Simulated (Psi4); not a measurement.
**H2S (hydrogen sulfide) at HF/def2-SVP (Cholesky decomposition, cholesky tolerance 1e-05, sweep point 7)**

Aim: the vertical ionisation energy of H2S (hydrogen sulfide) at HF/def2-SVP (Cholesky decomposition, cholesky tolerance 1e-05, sweep point 7), from 2 runs. The job is set up through a Python script.

The results are computed with Psi4 1.11.

2 further runs of the same task are left out: 2 set aside as unsound or not needed.

**Experimental background.**

For the gas, Raman spectroscopy puts the symmetric stretch ν₁ at 2602 cm⁻¹ at room temperature, in a natural fluid inclusion that also holds CH₄, CO₂ and N₂ [3]. Infrared absorption of H₂S diluted in SF₆ has its characteristic peak at 2625 cm⁻¹ [2]. The first is assigned to ν₁ but lies roughly 10 cm⁻¹ below the value of the isolated molecule, as expected for a dense gas mixture. The second is a maximum within the rotational structure, not a band origin, and does not separate the symmetric from the antisymmetric stretch.

In ice at 10 K, H₂S formed from SO₂ and H atoms absorbs at 2559 cm⁻¹ [1]. A small band at 1860 cm⁻¹ in the deuterium experiment is assigned to the D–S stretch of solid D₂S [1]. Both belong to molecules with neighbours, which lower the stretching frequency, so the gas values suit a free-molecule calculation better. Harmonic S–H frequencies should be expected roughly 4% above the measured fundamentals.

Photofragment excitation of jet-cooled H₂S in argon gives a single rovibronic line, 0₀₀–1₁₀ (upper–lower), at 71877.7 cm⁻¹, and a feature dominated by 1₁₀–0₀₀ at 71916.5 cm⁻¹ [4]. The rotationless band origin lies between them. These lines test energy differences between specific levels, not a vertical excitation energy.

Sources

[1] "Chemical pathways of SO2 with hydrogen atoms on interstellar ice analogues" (2024, arXiv:2411.09129)
[2] "Electrochemical and Infrared Absorption Spectroscopy Detection of SF6 Decomposition Products" (2017, doi:10.3390/s17112627)
[3] "Phase transitions in natural C-O-H-N-S fluid inclusions - implications for gas mixtures and the behavior of solid H2S at low temperatures" (2021, doi:10.1038/s41467-021-27269-6)
[4] "Rotational and nuclear-spin level dependent photodissociation dynamics of H2S" (2021, doi:10.1038/s41467-021-24782-6)

The runs below aren't set against these values.

### Step 1. The molecule

The species is H2S (3 atoms), meant as a singlet with charge 0. SMILES: `S`. The coordinates come from a PBE0-D4/def2-TZVP relaxation.

Bond lengths: S1–H2 1.341 Å, S1–H3 1.341 Å. Angles: H2–S1–H3 92.3°.

### Step 2. The energy at HF/def2-SVP (Cholesky decomposition, cholesky tolerance 1e-05, sweep point 7)

Contents of h2s.py:

```python
import psi4

psi4.set_memory('1600 MB')
psi4.set_num_threads(1)
psi4.set_output_file('output.dat', False)

m = psi4.geometry("""
S      0.495500    -0.280600     0.243900
H      0.097900     0.997700     0.162400
H     -0.593400    -0.717100    -0.406300
units angstrom
symmetry c1
""")

psi4.set_options({
    'puream': True,
    'scf_type': 'cd',
    'cholesky_tolerance': 1e-05,
})

E = psi4.energy('scf/def2-SVP')
print(f'scf/def2-SVP energy: {E:.10f} Eh')
```

Command:

```console
python h2s.py
```

output.dat (excerpt; [...] marks lines left out):

```text
[...]
  Running in c1 symmetry.
[...]
  Nuclear repulsion =   12.899079478906824
[...]
  Multiplicity = 1
[...]
  Nalpha       = 9
  Nbeta        = 9
[...]
    Number of basis functions: 28
[...]
   @RHF iter   1:  -398.53571341436663   -2.29261e-01   6.68968e-03 ADIIS/DIIS
[...]
   @RHF iter   7:  -398.56706083659390   -4.85147e-09   3.09370e-07 DIIS
[...]
    Orbital Energies [Eh]
    ---------------------
    Doubly Occupied:
       1A    -91.924451     2A     -8.958644     3A     -6.646674
       4A     -6.645581     5A     -6.643187     6A     -0.972760
       7A     -0.582890     8A     -0.492764     9A     -0.378486
[...]
  @RHF Final Energy:  -398.56706083659390
   => Energetics <=
    Nuclear Repulsion Energy =             12.8990794789068239
    One-Electron Energy =                -576.4414200689086556
    Two-Electron Energy =                 164.9752797534079036
    Total Energy =                       -398.5670608365938961
[...]
 Multipole Moments:
 ------------------------------------------------------------------------------------
     Multipole            Electronic (a.u.)      Nuclear  (a.u.)        Total (a.u.)
 ------------------------------------------------------------------------------------
 L = 1.  Multiply by 2.5417464519 to convert [e a0] to [Debye]
 Dipole X            :          0.9906203           -1.4581145           -0.4674942
 Dipole Y            :         -0.5061348            0.7450325            0.2388977
 Dipole Z            :          0.0000000            0.0000000            0.0000000
 Magnitude           :                                                    0.5249981
[...]
```

On the terminal:

```text
scf/def2-SVP energy: -398.5670608366 Eh
```

Wall time 2.3 s (1 thread of Intel Xeon Platinum 8488C (Sapphire Rapids), shared host); peak memory 0.19 GiB.

### Step 3. The doublet cation

Contents of run.py:

```python
import psi4

psi4.set_memory(1600000000)
psi4.set_num_threads(1)
psi4.set_output_file('output.dat', False)

molecule = psi4.geometry("""
1 2
S      0.495500    -0.280600     0.243900
H      0.097900     0.997700     0.162400
H     -0.593400    -0.717100    -0.406300
symmetry c1
""")

psi4.set_options({
    'reference': 'uhf',
    'puream': True,
    'scf_type': 'cd',
    'cholesky_tolerance': 1e-05,
    'maxiter': 150,
})

E = psi4.energy('hf/def2-SVP')
print('E =', round(E, 9))
```

Command:

```console
python run.py
```

output.dat (excerpt; [...] marks lines left out):

```text
[...]
  Running in c1 symmetry.
[...]
  Nuclear repulsion =   12.899079478906824
[...]
  Multiplicity = 2
[...]
  Nalpha       = 9
  Nbeta        = 8
[...]
    Number of basis functions: 28
[...]
   @UHF iter   1:  -398.18881956887520    1.17633e-01   7.59289e-03 DIIS/ADIIS
[...]
   @UHF iter   9:  -398.22876891659979   -1.34698e-08   3.95452e-07 DIIS
[...]
   @S^2 Observed:                7.611745305E-01
[...]
    Orbital Energies [Eh]
    ---------------------
    Alpha Occupied:
       1A    -92.335835     2A     -9.368084     3A     -7.069786
       4A     -7.050773     5A     -7.049009     6A     -1.371017
       7A     -0.926102     8A     -0.847245     9A     -0.806879
    Alpha Virtual:
      10A     -0.109634    11A     -0.100172    12A      0.199010
      13A      0.236093    14A      0.314936    15A      0.452969
      16A      0.454924    17A      0.464993    18A      0.548196
      19A      0.639033    20A      0.677748    21A      0.852141
      22A      0.979796    23A      1.435887    24A      1.449970
      25A      1.555695    26A      1.639576    27A      2.149435
[...]
  @UHF Final Energy:  -398.22876891659979
   => Energetics <=
    Nuclear Repulsion Energy =             12.8990794789068239
    One-Electron Energy =                -569.6185498738161641
    Two-Electron Energy =                 158.4907014783095462
    Total Energy =                       -398.2287689165997335
  UHF NO Occupations:
  HONO-2 :    7  A 1.9992451
  HONO-1 :    8  A 1.9954010
[...]
 Multipole Moments:
 ------------------------------------------------------------------------------------
     Multipole            Electronic (a.u.)      Nuclear  (a.u.)        Total (a.u.)
 ------------------------------------------------------------------------------------
 L = 1.  Multiply by 2.5417464519 to convert [e a0] to [Debye]
 Dipole X            :          0.7761733           -1.4581145           -0.6819413
 Dipole Y            :         -0.3965998            0.7450325            0.3484327
 Dipole Z            :          0.0000000            0.0000000            0.0000000
 Magnitude           :                                                    0.7657997
[...]
```

The script printed:

```text
E = -398.228768917
```

Wall time 1.6 s (1 thread of Intel Xeon Platinum 8488C (Sapphire Rapids), shared host); peak memory 0.19 GiB.

### Step 4. Summary of results

At HF/def2-SVP (Cholesky decomposition, cholesky tolerance 1e-05, sweep point 7):

```
                                          quantity          value
                         singlet H2S: total energy  -398.56706 Eh
                        singlet H2S: dipole moment         1.33 D
                          singlet H2S: HOMO energy      -10.30 eV
                          singlet H2S: LUMO energy        4.67 eV
                        singlet H2S: HOMO–LUMO gap       14.97 eV
                      doublet cation: total energy  -398.22877 Eh
doublet cation: HOMO energy (highest over α and β)      -21.96 eV
 doublet cation: LUMO energy (lowest over α and β)       -8.21 eV
                              doublet cation: ⟨S²⟩          0.761
vertical ionisation energy (to the doublet cation)       9.205 eV
```

In words: The vertical ionisation energy comes to 9.21 eV (888 kJ/mol). −ε(HOMO) before ionisation, 10.30 eV, is 1.09 eV above this ionisation energy.
